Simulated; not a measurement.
Task: MgF2 (rutile, space group No. 136) is relaxed with PBE in a plane-wave PAW code. What lattice parameters of the conventional cell result?

Result: a = 4.698 Å, c = 3.093 Å.

Task: Give the free coordinates with the occupied sites.

Result: In one choice of origin and axes:

```json
[
 {"atom": "Mg", "site": "2a", "symmetry": "m.mm", "x": "0.0000", "y": "0.0000", "z": "0.0000"},
 {"atom": "F", "site": "4f", "symmetry": "m.2m", "x": "0.3036", "y": "0.3036", "z": "0.0000"}
]
```

Task: Is it a metal or does it have a gap at this level?

Result: A gap of 6.84 eV, direct.

Measured, for comparison: gap (eV) 12.40 [temperature not stated; as given in Andrés Aguado, Andrés Ayuela, José M. López et al., Journal of the Physical Society of Japan (1999), arXiv:cond-mat/9901145] against 6.84. The calculation is for a static lattice.

Space group P4_2/mnm (rutile). The cell was relaxed with PBE under the symmetry of its start.

Potentials: the later of the program's two PAW sets.
